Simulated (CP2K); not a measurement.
**C3H6 (propene): wB97X/cc-pVDZ**

Aim: the energy of C3H6 (propene). 

The results are computed with CP2K 2026.2.

1 further run of the same task is left out (set aside as unsound or not needed).

**The experiment to reproduce.**

NIST CCCBDB quotes, for the gas: dipole moment 0.36 D.

The results are compared with them further down.

## Step 1: The molecule

The species is C3H6 (9 atoms), meant as a singlet with charge 0. SMILES: `C=CC`. Geometry: relaxed at PBE0-D4/def2-TZVP.

Bond lengths: C1–C2 1.325 Å, C2–C3 1.490 Å, C1–H4 1.086 Å, C1–H5 1.084 Å, C2–H6 1.088 Å, C3–H7 1.095 Å, C3–H8 1.095 Å, C3–H9 1.092 Å. Some angles: C1–C2–C3 125.1°, C1–C2–H6 118.7°, C3–C2–H6 116.2°, C2–C1–H4 121.4°, C2–C1–H5 121.6°, C2–C3–H7 111.0°, C2–C3–H8 111.0°, C2–C3–H9 111.5°, H4–C1–H5 117.0°, H7–C3–H8 106.6°.

## Step 2: A single-point energy at wB97X/cc-pVDZ

The input, molecule.xyz:

```xyz
9

C     -1.129400     0.554100    -0.580200
C      0.157600     0.266300    -0.447400
C      0.744900    -0.543600     0.656400
H     -1.864800     0.202700     0.137400
H     -1.495500     1.149800    -1.408200
H      0.857000     0.641500    -1.192300
H      1.261600    -1.425300     0.264300
H      1.490400     0.033400     1.212800
H     -0.021900    -0.879100     1.357300
```

The input, run.inp:

```
&GLOBAL
    PROJECT run
    RUN_TYPE ENERGY
    PRINT_LEVEL MEDIUM
&END GLOBAL
&FORCE_EVAL
    METHOD Quickstep
    &DFT
        BASIS_SET_FILE_NAME ./cc_pvdz.basis
        POTENTIAL_FILE_NAME POTENTIAL
        &QS
            METHOD GAPW
            EPS_DEFAULT 1.0E-10
        &END QS
        &MGRID
            CUTOFF 280
            REL_CUTOFF 50
            NGRIDS 4
        &END MGRID
        &POISSON
            PERIODIC NONE
            POISSON_SOLVER MULTIPOLE
        &END POISSON
        &SCF
            SCF_GUESS ATOMIC
            EPS_SCF 1.0E-07
            MAX_SCF 100
            ADDED_MOS 10
            &DIAGONALIZATION
                ALGORITHM STANDARD
            &END DIAGONALIZATION
            &MIXING
                METHOD DIRECT_P_MIXING
                ALPHA 0.4
            &END MIXING
        &END SCF
        &XC
            &XC_FUNCTIONAL
                &HYB_GGA_XC_WB97X
                &END HYB_GGA_XC_WB97X
            &END XC_FUNCTIONAL
            &HF
                FRACTION 1.0
                &SCREENING
                    EPS_SCHWARZ 1.0E-10
                &END SCREENING
                &INTERACTION_POTENTIAL
                    POTENTIAL_TYPE MIX_CL
                    SCALE_COULOMB 0.157706
                    SCALE_LONGRANGE 0.842294
                    OMEGA 0.3
                &END INTERACTION_POTENTIAL
                &MEMORY
                    MAX_MEMORY 1050
                &END MEMORY
            &END HF
        &END XC
        &PRINT
            &MOMENTS
                PERIODIC F
                REFERENCE COM
                MAX_MOMENT 1
            &END MOMENTS
            &MO ON
                ENERGIES T
                OCCUPATION_NUMBERS T
                NDIGITS 6
                &EACH
                    QS_SCF 0
                &END EACH
                ADD_LAST NUMERIC
            &END MO
            &LOWDIN ON
            &END LOWDIN
            &HIRSHFELD OFF
            &END HIRSHFELD
        &END PRINT
    &END DFT
    &SUBSYS
        &CELL
            ABC 10.4 9.6 9.8
            PERIODIC NONE
        &END CELL
        &TOPOLOGY
            COORD_FILE_NAME molecule.xyz
            COORD_FILE_FORMAT XYZ
            &CENTER_COORDINATES
            &END CENTER_COORDINATES
        &END TOPOLOGY
        &KIND C
            BASIS_SET cc-pVDZ
            POTENTIAL ALL
            LEBEDEV_GRID 194
            RADIAL_GRID 100
        &END KIND
        &KIND H
            BASIS_SET cc-pVDZ
            POTENTIAL ALL
            LEBEDEV_GRID 194
            RADIAL_GRID 100
        &END KIND
    &END SUBSYS
&END FORCE_EVAL
```

Run with:

```console
$ OMP_NUM_THREADS=1 cp2k.psmp -i run.inp -o run.out
```

Log:

```text
CP2K| version string:                                       CP2K version 2026.2
[...]
 GLOBAL| Method name                                                        CP2K
[...]
 GLOBAL| Run type                                                         ENERGY
[...]
 DFT| Spin restricted Kohn-Sham (RKS) calculation                            RKS
 DFT| Multiplicity                                                             1
[...]
 DFT| Charge                                                                   0
[...]
 FUNCTIONAL| HYB_GGA_XC_WB97X:
[...]
 QS| Method:                                                                GAPW
[...]
 QS| Density cutoff [a.u.]:                                                140.0
[...]
 QS| Relative density cutoff [a.u.]:                                        25.0
[...]
                             - Atoms:                                          9
[...]
                             - Spherical basis functions:                     72
[...]
 Number of electrons:                                                         24
[...]
     1 P_Mix/Diag. 0.40E+00    4.8     0.70427887      -118.6662010712 -1.19E+02
[...]
    16 DIIS/Diag.  0.22E-07    1.8     0.00000002      -117.8738963728 -1.42E-13
  *** SCF run converged in    16 steps ***
[...]
  Overlap energy of the core charge distribution:               0.00001096533014
  Self energy of the core charge distribution:                -95.80108361036999
  Core Hamiltonian energy:                                    -19.01569271676380
  Hartree energy:                                              39.02222830542098
  Exchange-correlation energy:                                 -4.19128566024625
  Hartree-Fock Exchange energy:                                -5.92189915893881
[...]
                     Mulliken Population Analysis
 #  Atom  Element  Kind  Atomic population                           Net charge
       1     C        1          6.011934                             -0.011934
       2     C        1          6.149997                             -0.149997
       3     C        1          6.003564                             -0.003564
       4     H        2          0.982550                              0.017450
       5     H        2          0.971655                              0.028345
       6     H        2          0.995944                              0.004056
       7     H        2          0.955637                              0.044363
       8     H        2          0.956057                              0.043943
       9     H        2          0.972661                              0.027339
 # Total charge                             24.000000                  0.000000
[...]
  Dipole moment [Debye]
    X=  0.3544253E+00 Y= -0.1495135E+00 Z=  0.1422501E+00  Total=      0.4101301
 ENERGY| Total FORCE_EVAL ( QS ) energy [hartree]           -117.873896372844399
[...]
```

It took 33 s on 1 thread of Arm Neoverse N1, shared host; peak memory 0.57 GiB.

## Step 3: Summary of results

Level: wB97X/cc-pVDZ.

| quantity | value |
| --- | --- |
| total energy | -117.87390 Eh |
| dipole moment | 0.41 D |
| HOMO energy | -9.64 eV |
| LUMO energy | 3.08 eV |
| HOMO–LUMO gap | 12.72 eV |

In words: Experiment gives 0.36 D for the dipole moment (NIST CCCBDB), so the computed value is 0.05 D (14 %) too high.
